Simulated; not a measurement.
# Grey tin (α-Sn): properties by level of theory

Reference values: lattice constant a 6.477 Å (measured, static lattice: zero-point anharmonic expansion removed; as tabulated in Mejia-Rodriguez and Trickey (2018), arXiv:1807.09216); bulk modulus 42.8 GPa (measured, 0 K value with the zero-point phonon effect removed; as tabulated in Mejia-Rodriguez and Trickey (2018), arXiv:1807.09216); band gap 0 eV (measured, temperature not stated, no zero-point or thermal correction; as tabulated in Das et al. (2018), arXiv:1807.05623).

| level (code) | lattice constant a (Å) | bulk modulus B0 (GPa) | band gap (eV) |
|---|---|---|---|
| PBE | 6.655 | 35.1 | 0.00 |
| PBE+SOC | 6.655 | … | 0.00 |
| r²SCAN-D4 | … | … | 0.00 |
| r²SCAN0 | … | 48.4 | … |

Q: Complete the blanks.

A: 
- PBE+SOC, bulk modulus B0 (GPa): 35.5
- r²SCAN-D4, lattice constant a (Å): 6.543
- r²SCAN-D4, bulk modulus B0 (GPa): 44.3
- r²SCAN0, lattice constant a (Å): 6.503
- r²SCAN0, band gap (eV): 0.54

Differences from the reference values (errors of the level alone only where the reference is corrected to a static lattice):

```
level      lattice constant a (%)  bulk modulus (%)
---------  ----------------------  ----------------
PBE                         +2.75             -18.0
PBE+SOC                     +2.75             -17.1
r²SCAN-D4                   +1.02              +3.5
r²SCAN0                     +0.40             +13.1
```

Nearest: lattice constant a, r²SCAN0; bulk modulus, not ranked (one source).

Computed values are for a static lattice. Spin–orbit coupling is included only where a level's name says +SOC; with heavier elements it mostly lowers gaps and can invert bands. A gap of zero means that the bands touch or overlap; how far they overlap is not shown.  Band gaps are at the measured cell, for r²SCAN-D4 at the level's own equilibrium cell; lattice constants and bulk moduli are from each level's own equation-of-state fit. Cutoffs and k meshes differ between the levels. The program's density-functional and Hartree–Fock values are scalar-relativistic unless marked +SOC, with PAW data made under PBE.

The program's density-functional and Hartree–Fock values are scalar-relativistic unless marked +SOC, with PAW data made under PBE.

Differences are worked out from the printed values.

Computed values are for the static lattice.
